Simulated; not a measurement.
### Question
Sr (fcc (Cu type), space group No. 225) is relaxed with LDA (plane waves, PAW). What lattice parameters of the conventional cell result?

### Answer
a = 5.783 Å.

Measured, for comparison: a (Å) 6.045 [static lattice; 0 K; as given in Gábor I. Csonka, John P. Perdew, Adrienn Ruzsinszky et al., Physical Review B (2009), arXiv:0903.4037] against 5.783. The calculation is for a static lattice.

Space group Fm-3m (fcc (Cu type)). The LDA relaxation kept the symmetry of its start. The volume lies 12 % below the measured one (static lattice; 0 K; as given in Gábor I. Csonka, John P. Perdew, Adrienn Ruzsinszky et al., Physical Review B (2009), arXiv:0903.4037).

Potentials: the later of the program's two PAW sets.
